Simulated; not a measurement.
# MgNH (triplet): from Hartree-Fock to the top rungs at scale of all distances = 2.039, 6-31G

Aim: climb from Hartree-Fock through coupled cluster and multireference methods for MgNH (triplet) at one geometry and basis, and see what each rung misses.

The runs use an electronic-structure code, Gaussian basis; 6-31G, core rule «outside noble gas», up to 6 orbitals frozen.

To be run: UHF; CCSD(T) on ROHF; CCSD(T) on UHF; BCCD(T) on ROHF; CISD as a restricted active space (open shells left free, so some higher excitations enter); CCSDT(Q) on ROHF; CCSDT(Q) on UHF; CISDTQ; CCSDTQ on ROHF; CCSDTQ on UHF; CASSCF and MRCISD+Q, 4 electrons in 4 orbitals; CASSCF and NEVPT2, 4 electrons in 4 orbitals; CASSCF and MRCISD+Q, 8 electrons in 9 orbitals; CASSCF and NEVPT2, 8 electrons in 9 orbitals; Full CI.

22 further runs of the same task are left out: 8 for a known fault of the program, 10 that didn't finish, 4 set aside as unsound or not needed. Runs told in other sessions of the task aren't counted.

### Step 1. The system

The geometry derives from a PBE0/def2-TZVP stationary point (not a proven minimum). All distances are scaled together.

3 atoms, charge 0, spin multiplicity 3.

Atoms are counted from 1 here; the program's logs count them from 0.

No contacts short enough for the rule that draws bonds.

Geometry (Å):

```xyz
3
charge 0, multiplicity 3
N     0.0000    0.0000    0.5918
Mg    0.0000    0.0000   -3.2450
H     0.0000    0.0000    2.6532
```

In the tables R marks a restricted open-shell determinant and U an unrestricted one; 'valence' is the active space of 8 electrons in 9 orbitals; 'pair' is the active space of 4 electrons in 4 orbitals; energies count from the table's Hartree-Fock row.

### Step 2. UHF

The input, in.yaml:

```yaml
crystal:
  periodic: [false, false, false]
  atoms:
    - {symbol: N, position_ang: [0.000000, 0.000000, 0.591786]}
    - {symbol: Mg, position_ang: [0.000000, 0.000000, -3.245001]}
    - {symbol: H, position_ang: [0.000000, 0.000000, 2.653215]}
basis:
  gaussian: {orbitals: 6-31G}
magnetization: {spin_polarized: true, initial_magnetization: 2}
hamiltonian: {xc: hf}
output: {orbitals: {seedname: orbitals}}
```

Launch:

```sh
$ dft run in.yaml --threads 1 --pin off --events-out ev --progress --plain --max-ram 2393MiB
```

Output:

```text
Functional definition: HF
  name "HF"
  cite "Fock, Z. Phys. 61, 126 (1930) doi:10.1007/BF01340294"
  parent pbe
  exchange = exact_x
  correlation = 0
296 factors; integrals over basis functions are off by at most 2.3e-4 eV
mean field evaluation 1: about -6921.6668 eV, gradient 6.0e0 eV
mean field evaluation 2: about -6921.6781 eV, gradient 6.1e0 eV
mean field evaluation 4: about -6923.2468 eV, gradient 5.1e0 eV
mean field evaluation 8: about -6924.6869 eV, gradient 2.9e-1 eV
mean field evaluation 16: about -6924.6368 eV, gradient 9.7e-1 eV
mean field evaluation 32: about -6924.6827 eV, gradient 1.1e-1 eV
mean field evaluation 64: about -6916.3218 eV, gradient 7.0e0 eV
mean field evaluation 96: about -6921.7819 eV, gradient 4.9e0 eV
mean field evaluation 128: about -6922.8872 eV, gradient 2.8e-1 eV
mean field evaluation 160: about -6917.6114 eV, gradient 8.4e0 eV
mean field -6924.68872442 eV, -254.4776168997 hartree, gradient 2.0e-5 eV, S^2 2.909888; 5 other end points of the search recorded, 0 dependent functions left out
reference -6924.68872442 eV, -254.4776168997 hartree; 11, 9 occupied and 13, 15 virtual orbitals, 296 factors
Total energy: -6924.68872442 eV, -254.4776168997 hartree
```

Run time: 0.33 s. Hardware: 1 thread of INTEL XEON PLATINUM 8581C at 2.10GHz, shared host.

From the report: ⟨S²⟩ of the determinant 2.910 (pure triplet: 2.00). The determinant of HF (⟨S²⟩ 2.91) is far from a pure spin state, so its energy mixes those of several spin states; that is harmless only where they are near-degenerate.

### Step 3. CCSD(T) on ROHF

in.yaml, as its differences from that of step 2:

```diff
@@ -8,4 +8,3 @@
   gaussian: {orbitals: 6-31G}
-magnetization: {spin_polarized: true, initial_magnetization: 2}
-hamiltonian: {xc: hf}
-output: {orbitals: {seedname: orbitals}}
+magnetization: {spin_polarized: false, initial_magnetization: 2}
+correlation: {method: ccsd_t, electrons: outside_noble_gas}
```

Launched as before.

Output, shortened:

```text
Functional definition: HF
  name "HF"
  cite "Fock, Z. Phys. 61, 126 (1930) doi:10.1007/BF01340294"
  parent pbe
[...]
296 factors; integrals over basis functions are off by at most 2.3e-4 eV
[...]
mean field -6921.64147753 eV, -254.3656326423 hartree, gradient 6.9e-6 eV, S^2 2.000000; 10 other end points of the search recorded, 0 dependent functions left out
[...]
determinant -6921.64147753 eV, -254.3656326423 hartree, with singles and doubles -6926.65460979 eV, -254.5498618547 hartree
determinant -6920.86637740 eV, -254.3371482376 hartree, with singles and doubles -6923.45840469 eV, -254.4324034838 hartree
determinant -6920.50537423 eV, -254.3238816158 hartree, with singles and doubles -6923.12125285 eV, -254.4200133823 hartree
determinant -6920.29588250 eV, -254.3161829369 hartree, with singles and doubles -6922.87863196 eV, -254.4110972287 hartree
determinant -6921.64147753 eV, -254.3656326423 hartree, with singles and doubles -6926.68243965 eV, -254.5508845830 hartree
determinant -6921.28282790 eV, -254.3524525111 hartree, with singles and doubles -6926.64640590 eV, -254.5495603671 hartree
determinant -6921.28282790 eV, -254.3524525111 hartree, with singles and doubles -6926.68637440 eV, -254.5510291826 hartree
unrestricted determinant -6924.68872442 eV, -254.4776168997 hartree, S^2 2.9099
6 core orbitals not correlated: weight in the atoms' cores, before any rotation towards them, 1.000 or more for the frozen orbitals, at most 0.000 for the correlated occupied ones
reference -6921.64147753 eV, -254.3656326423 hartree; 5, 3 occupied and 13, 15 virtual orbitals, 296 factors
second order -3.00904376 eV of doubles, -0.06940302 eV of singles
cycle   1  -3.62370356 eV  change   -8.9e-1 eV  update   1.4e-1
[...]
cycle  31  -5.04096355 eV  change    4.5e-7 eV  update   1.6e-6
perturbative correction -0.11143041 eV, -0.0040949919 hartree
WARN: these amplitudes may be one of several solutions (largest doubles amplitude 0.31, level shift 2.13 eV)
Total energy: -6926.79387149 eV, -254.5549796278 hartree
```

It took 1.4 s on 1 thread of INTEL XEON PLATINUM 8581C at 2.10GHz, shared host.

From the report: correlation -5.1524 eV; T1 0.113; largest double amplitude 0.31. The report flags that the cluster equations may have other roots.

### Step 4. CCSD(T) on UHF

in.yaml, as its differences from that of step 3:

```diff
@@ -8,3 +8,3 @@
   gaussian: {orbitals: 6-31G}
-magnetization: {spin_polarized: false, initial_magnetization: 2}
+magnetization: {spin_polarized: true, initial_magnetization: 2}
 correlation: {method: ccsd_t, electrons: outside_noble_gas}
```

Launched as before.

Output, shortened:

```text
Functional definition: HF
  name "HF"
  cite "Fock, Z. Phys. 61, 126 (1930) doi:10.1007/BF01340294"
  parent pbe
[...]
296 factors; integrals over basis functions are off by at most 2.3e-4 eV
[...]
mean field -6924.68872442 eV, -254.4776168997 hartree, gradient 4.5e-7 eV, S^2 2.909889; 17 other end points of the search recorded, 0 dependent functions left out
determinant -6924.68872442 eV, -254.4776168997 hartree, with singles and doubles -6926.64763360 eV, -254.5496054844 hartree
determinant -6922.88969856 eV, -254.4115039191 hartree, with singles and doubles -6925.89649253 eV, -254.5220015591 hartree
determinant -6922.42586146 eV, -254.3944582199 hartree, with singles and doubles -6923.39639361 eV, -254.4301246184 hartree
determinant -6922.40070269 eV, -254.3935336522 hartree, with singles and doubles -6923.45880743 eV, -254.4324182840 hartree
[...]
determinant -6921.46625812 eV, -254.3591934475 hartree, with singles and doubles -6923.71875865 eV, -254.4419713152 hartree
determinant -6921.34312505 eV, -254.3546683907 hartree, with singles and doubles -6923.69058569 eV, -254.4409359781 hartree
determinant -6921.63796783 eV, -254.3655036630 hartree, with singles and doubles -6926.14910541 eV, -254.5312849115 hartree
6 core orbitals not correlated: weight in the atoms' cores, before any rotation towards them, 1.000 or more for the frozen orbitals, at most 0.000 for the correlated occupied ones
reference -6924.68872442 eV, -254.4776168997 hartree; 5, 3 occupied and 13, 15 virtual orbitals, 296 factors
second order -1.29081676 eV of doubles, -0.00000000 eV of singles
cycle   1  -1.95970376 eV  change   -7.9e-4 eV  update   7.3e-3
[...]
cycle  23  -2.04715822 eV  change    3.3e-6 eV  update   1.1e-6
perturbative correction -0.03856072 eV, -0.0014170805 hartree
Total energy: -6926.77444336 eV, -254.5542656572 hartree
```

Wall time 1.3 s (1 thread of INTEL XEON PLATINUM 8581C at 2.10GHz, shared host).

From the report: ⟨S²⟩ of the determinant 2.910 (pure triplet: 2.00); correlation -2.0857 eV; T1 0.043; largest double amplitude 0.21. The determinant of CCSD(T) (⟨S²⟩ 2.91) is far from a pure spin state, so its energy mixes those of several spin states; high orders of coupled cluster remove much of that, low ones don't.

### Step 5. BCCD(T) on ROHF

in.yaml, as its differences from that of step 4:

```diff
@@ -8,3 +8,3 @@
   gaussian: {orbitals: 6-31G}
-magnetization: {spin_polarized: true, initial_magnetization: 2}
-correlation: {method: ccsd_t, electrons: outside_noble_gas}
+magnetization: {spin_polarized: false, initial_magnetization: 2}
+correlation: {method: bccd_t, electrons: outside_noble_gas}
```

The command is unchanged.

Output, shortened:

```text
Functional definition: HF
  name "HF"
  cite "Fock, Z. Phys. 61, 126 (1930) doi:10.1007/BF01340294"
  parent pbe
[...]
296 factors; integrals over basis functions are off by at most 2.3e-4 eV
[...]
mean field -6921.64147753 eV, -254.3656326423 hartree, gradient 6.9e-6 eV, S^2 2.000000; 10 other end points of the search recorded, 0 dependent functions left out
[...]
determinant -6921.64147753 eV, -254.3656326423 hartree, with singles and doubles -6926.65460979 eV, -254.5498618547 hartree
determinant -6920.86637740 eV, -254.3371482376 hartree, with singles and doubles -6923.45840469 eV, -254.4324034838 hartree
determinant -6920.50537423 eV, -254.3238816158 hartree, with singles and doubles -6923.12125285 eV, -254.4200133823 hartree
determinant -6920.29588250 eV, -254.3161829369 hartree, with singles and doubles -6922.87863196 eV, -254.4110972287 hartree
determinant -6921.64147753 eV, -254.3656326423 hartree, with singles and doubles -6926.68243965 eV, -254.5508845830 hartree
determinant -6921.28282790 eV, -254.3524525111 hartree, with singles and doubles -6926.64640590 eV, -254.5495603671 hartree
determinant -6921.28282790 eV, -254.3524525111 hartree, with singles and doubles -6926.68637440 eV, -254.5510291826 hartree
unrestricted determinant -6924.68872442 eV, -254.4776168997 hartree, S^2 2.9099
6 core orbitals not correlated: weight in the atoms' cores, before any rotation towards them, 1.000 or more for the frozen orbitals, at most 0.000 for the correlated occupied ones
reference -6921.64147753 eV, -254.3656326423 hartree; 5, 3 occupied and 13, 15 virtual orbitals, 296 factors
second order -3.00904376 eV of doubles, -0.06940302 eV of singles
cycle   1  -5.09970195 eV  change   -5.9e-2 eV  update   4.5e-2
[...]
cycle  22  -5.08428921 eV  change    1.1e-6 eV  update   2.7e-6
perturbative correction -0.04816437 eV, -0.0017700080 hartree
WARN: these amplitudes may be one of several solutions (largest doubles amplitude 0.21, level shift 2.13 eV)
Total energy: -6926.77393112 eV, -254.5542468327 hartree
```

Run time: 1.7 s. Hardware: 1 thread of INTEL XEON PLATINUM 8581C at 2.10GHz, shared host.

From the report: correlation -5.1325 eV; largest double amplitude 0.21. The report flags that the cluster equations may have other roots.

### Step 6. CISD as a restricted active space (open shells left free, so some higher excitations enter)

in.yaml, as its differences from that of step 5:

```diff
@@ -9,2 +9,2 @@
 magnetization: {spin_polarized: false, initial_magnetization: 2}
-correlation: {method: bccd_t, electrons: outside_noble_gas}
+correlation: {active_space: {ras: {orbitals: [3, 2, 13], electrons: 8, max_holes: 2, max_particles: 2}, fixed_orbitals: true}}
```

Launched as before.

Output:

```text
Functional definition: HF
  name "HF"
  cite "Fock, Z. Phys. 61, 126 (1930) doi:10.1007/BF01340294"
  parent pbe
  exchange = exact_x
  correlation = 0
296 factors; integrals over basis functions are off by at most 2.3e-4 eV
mean field evaluation 1: about -6921.0956 eV, gradient 6.8e0 eV
mean field evaluation 2: about -6921.1061 eV, gradient 6.8e0 eV
mean field evaluation 4: about -6921.6153 eV, gradient 1.0e0 eV
mean field evaluation 8: about -6921.6414 eV, gradient 8.3e-2 eV
mean field evaluation 16: about -6917.8697 eV, gradient 1.9e1 eV
mean field evaluation 32: about -6920.8628 eV, gradient 2.3e-1 eV
mean field evaluation 64: about -6920.5422 eV, gradient 4.4e-1 eV
mean field evaluation 96: about -6920.7152 eV, gradient 3.8e0 eV
mean field -6921.64147753 eV, -254.3656326423 hartree, gradient 6.9e-6 eV, S^2 2.000000; 9 other end points of the search recorded, 0 dependent functions left out
reference -6921.64147753 eV, -254.3656326423 hartree; 11, 9 occupied and 13, 15 virtual orbitals, 296 factors
state -6926.08010458 eV, -254.5287491774 hartree
Total energy: -6926.08010458 eV, -254.5287491774 hartree
```

It took 0.75 s on 1 thread of INTEL XEON PLATINUM 8581C at 2.10GHz, shared host.

From the report: 3,908 determinants.

### Step 7. CCSDT(Q) on ROHF

in.yaml, as its differences from that of step 6:

```diff
@@ -9,2 +9,2 @@
 magnetization: {spin_polarized: false, initial_magnetization: 2}
-correlation: {active_space: {ras: {orbitals: [3, 2, 13], electrons: 8, max_holes: 2, max_particles: 2}, fixed_orbitals: true}}
+correlation: {method: ccsdt_q, electrons: outside_noble_gas}
```

Launched as before.

Output, shortened:

```text
Functional definition: HF
  name "HF"
  cite "Fock, Z. Phys. 61, 126 (1930) doi:10.1007/BF01340294"
  parent pbe
[...]
489 factors; integrals over basis functions are off by at most 5.0e-8 eV
[...]
mean field -6921.64151933 eV, -254.3656341783 hartree, gradient 6.8e-6 eV, S^2 2.000000; 10 other end points of the search recorded, 0 dependent functions left out
[...]
determinant -6921.64151933 eV, -254.3656341783 hartree, with singles and doubles -6926.65463475 eV, -254.5498627721 hartree
determinant -6920.86647638 eV, -254.3371518751 hartree, with singles and doubles -6923.45851716 eV, -254.4324076168 hartree
determinant -6920.50548319 eV, -254.3238856201 hartree, with singles and doubles -6923.12136061 eV, -254.4200173422 hartree
determinant -6920.29599058 eV, -254.3161869088 hartree, with singles and doubles -6922.87870080 eV, -254.4110997585 hartree
determinant -6921.64151933 eV, -254.3656341783 hartree, with singles and doubles -6926.68246972 eV, -254.5508856884 hartree
determinant -6921.28286475 eV, -254.3524538655 hartree, with singles and doubles -6926.64641807 eV, -254.5495608146 hartree
determinant -6921.28286475 eV, -254.3524538655 hartree, with singles and doubles -6926.68640251 eV, -254.5510302157 hartree
unrestricted determinant -6924.68876069 eV, -254.4776182327 hartree, S^2 2.9099
6 core orbitals not correlated: weight in the atoms' cores, before any rotation towards them, 1.000 or more for the frozen orbitals, at most 0.000 for the correlated occupied ones
reference -6921.64151933 eV, -254.3656341783 hartree; 5, 3 occupied and 13, 15 virtual orbitals, 489 factors
second order -3.00907296 eV of doubles, -0.06940100 eV of singles
cycle   1  -3.62370573 eV  change   -8.9e-1 eV  update   1.4e-1
[...]
cycle  34  -5.15777192 eV  change   -1.7e-7 eV  update   4.3e-7
perturbative correction -0.01009699 eV, -0.0003710574 hartree
WARN: these amplitudes may be one of several solutions (largest doubles amplitude 0.35, level shift 2.13 eV)
Total energy: -6926.80938823 eV, -254.5555498576 hartree
```

Run time: 6 s. Hardware: 1 thread of INTEL XEON PLATINUM 8581C at 2.10GHz, shared host.

From the report: correlation -5.1679 eV; T1 0.093; largest double amplitude 0.35. The report flags that the cluster equations may have other roots.

### Step 8. CCSDT(Q) on UHF

in.yaml, as its differences from that of step 7:

```diff
@@ -8,3 +8,3 @@
   gaussian: {orbitals: 6-31G}
-magnetization: {spin_polarized: false, initial_magnetization: 2}
+magnetization: {spin_polarized: true, initial_magnetization: 2}
 correlation: {method: ccsdt_q, electrons: outside_noble_gas}
```

The command is unchanged.

Output, shortened:

```text
Functional definition: HF
  name "HF"
  cite "Fock, Z. Phys. 61, 126 (1930) doi:10.1007/BF01340294"
  parent pbe
[...]
489 factors; integrals over basis functions are off by at most 5.0e-8 eV
[...]
mean field -6924.68876069 eV, -254.4776182327 hartree, gradient 4.5e-7 eV, S^2 2.909875; 17 other end points of the search recorded, 0 dependent functions left out
determinant -6924.68876069 eV, -254.4776182327 hartree, with singles and doubles -6926.64768003 eV, -254.5496071907 hartree
determinant -6922.88979732 eV, -254.4115075482 hartree, with singles and doubles -6925.89645827 eV, -254.5220003002 hartree
determinant -6922.42599246 eV, -254.3944630340 hartree, with singles and doubles -6923.39652276 eV, -254.4301293645 hartree
determinant -6922.40083478 eV, -254.3935385064 hartree, with singles and doubles -6923.45893447 eV, -254.4324229528 hartree
[...]
determinant -6921.46631790 eV, -254.3591956446 hartree, with singles and doubles -6923.71882542 eV, -254.4419737689 hartree
determinant -6921.34325786 eV, -254.3546732715 hartree, with singles and doubles -6923.69068605 eV, -254.4409396661 hartree
determinant -6921.63801839 eV, -254.3655055212 hartree, with singles and doubles -6926.14914068 eV, -254.5312862075 hartree
6 core orbitals not correlated: weight in the atoms' cores, before any rotation towards them, 1.000 or more for the frozen orbitals, at most 0.000 for the correlated occupied ones
reference -6924.68876069 eV, -254.4776182327 hartree; 5, 3 occupied and 13, 15 virtual orbitals, 489 factors
second order -1.29083540 eV of doubles, -0.00000000 eV of singles
cycle   1  -1.66133960 eV  change   -3.7e-1 eV  update   7.9e-2
[...]
cycle   8  -2.11673303 eV  change   -3.2e-7 eV  update   1.0e-7
perturbative correction -0.00279901 eV, -0.0001028619 hartree
Total energy: -6926.80829273 eV, -254.5555095986 hartree
```

Run time: 6 s. Hardware: 1 thread of INTEL XEON PLATINUM 8581C at 2.10GHz, shared host.

From the report: ⟨S²⟩ of the determinant 2.910 (pure triplet: 2.00); correlation -2.1195 eV; T1 0.055; largest double amplitude 0.28. The determinant of CCSDT(Q) (⟨S²⟩ 2.91) is far from a pure spin state, so its energy mixes those of several spin states; high orders of coupled cluster remove much of that, low ones don't.

### Step 9. CISDTQ

in.yaml, as its differences from that of step 8:

```diff
@@ -8,3 +8,3 @@
   gaussian: {orbitals: 6-31G}
-magnetization: {spin_polarized: true, initial_magnetization: 2}
-correlation: {method: ccsdt_q, electrons: outside_noble_gas}
+magnetization: {spin_polarized: false, initial_magnetization: 2}
+correlation: {active_space: {ras: {orbitals: [3, 2, 13], electrons: 8, max_holes: 4, max_particles: 4}, fixed_orbitals: true}}
```

Launched as before.

Output:

```text
Functional definition: HF
  name "HF"
  cite "Fock, Z. Phys. 61, 126 (1930) doi:10.1007/BF01340294"
  parent pbe
  exchange = exact_x
  correlation = 0
296 factors; integrals over basis functions are off by at most 2.3e-4 eV
mean field evaluation 1: about -6921.0956 eV, gradient 6.8e0 eV
mean field evaluation 2: about -6921.1061 eV, gradient 6.8e0 eV
mean field evaluation 4: about -6921.6153 eV, gradient 1.0e0 eV
mean field evaluation 8: about -6921.6414 eV, gradient 8.3e-2 eV
mean field evaluation 16: about -6917.8697 eV, gradient 1.9e1 eV
mean field evaluation 32: about -6920.8628 eV, gradient 2.3e-1 eV
mean field evaluation 64: about -6920.5422 eV, gradient 4.4e-1 eV
mean field evaluation 96: about -6920.7152 eV, gradient 3.8e0 eV
mean field -6921.64147753 eV, -254.3656326423 hartree, gradient 6.9e-6 eV, S^2 2.000000; 9 other end points of the search recorded, 0 dependent functions left out
reference -6921.64147753 eV, -254.3656326423 hartree; 11, 9 occupied and 13, 15 virtual orbitals, 296 factors
state -6926.77766427 eV, -254.5543840233 hartree
Total energy: -6926.77766427 eV, -254.5543840233 hartree
```

Wall time 7 s (1 thread of INTEL XEON PLATINUM 8581C at 2.10GHz, shared host).

From the report: 276,300 determinants.

### Step 10. CCSDTQ on ROHF

in.yaml, as its differences from that of step 9:

```diff
@@ -9,2 +9,2 @@
 magnetization: {spin_polarized: false, initial_magnetization: 2}
-correlation: {active_space: {ras: {orbitals: [3, 2, 13], electrons: 8, max_holes: 4, max_particles: 4}, fixed_orbitals: true}}
+correlation: {method: ccsdtq, electrons: outside_noble_gas}
```

Same command.

Output, shortened:

```text
Functional definition: HF
  name "HF"
  cite "Fock, Z. Phys. 61, 126 (1930) doi:10.1007/BF01340294"
  parent pbe
[...]
489 factors; integrals over basis functions are off by at most 5.0e-8 eV
[...]
mean field -6921.64151933 eV, -254.3656341783 hartree, gradient 6.8e-6 eV, S^2 2.000000; 10 other end points of the search recorded, 0 dependent functions left out
[...]
determinant -6921.64151933 eV, -254.3656341783 hartree, with singles and doubles -6926.65463475 eV, -254.5498627721 hartree
determinant -6920.86647638 eV, -254.3371518751 hartree, with singles and doubles -6923.45851716 eV, -254.4324076168 hartree
determinant -6920.50548319 eV, -254.3238856201 hartree, with singles and doubles -6923.12136061 eV, -254.4200173422 hartree
determinant -6920.29599058 eV, -254.3161869088 hartree, with singles and doubles -6922.87870080 eV, -254.4110997585 hartree
determinant -6921.64151933 eV, -254.3656341783 hartree, with singles and doubles -6926.68246972 eV, -254.5508856884 hartree
determinant -6921.28286475 eV, -254.3524538655 hartree, with singles and doubles -6926.64641807 eV, -254.5495608146 hartree
determinant -6921.28286475 eV, -254.3524538655 hartree, with singles and doubles -6926.68640251 eV, -254.5510302157 hartree
unrestricted determinant -6924.68876069 eV, -254.4776182327 hartree, S^2 2.9099
6 core orbitals not correlated: weight in the atoms' cores, before any rotation towards them, 1.000 or more for the frozen orbitals, at most 0.000 for the correlated occupied ones
reference -6921.64151933 eV, -254.3656341783 hartree; 5, 3 occupied and 13, 15 virtual orbitals, 489 factors
second order -3.00907296 eV of doubles, -0.06940100 eV of singles
cycle   1  -3.62370573 eV  change   -8.9e-1 eV  update   1.4e-1
[...]
cycle  42  -5.16615755 eV  change    7.1e-8 eV  update   6.7e-7
WARN: these amplitudes may be one of several solutions (largest doubles amplitude 0.35, level shift 2.13 eV)
Total energy: -6926.80767688 eV, -254.5554869665 hartree
```

Run time: 54 s. Hardware: 1 thread of INTEL XEON PLATINUM 8581C at 2.10GHz, shared host; peak memory 0.31 GiB.

From the report: correlation -5.1662 eV; T1 0.092; largest double amplitude 0.35. The report flags that the cluster equations may have other roots.

(Continued in part 2 of 2.)

Hardware used for the timed runs behind this: one thread of Intel Xeon Platinum 8581C. The machines were shared, and the program was a development build.
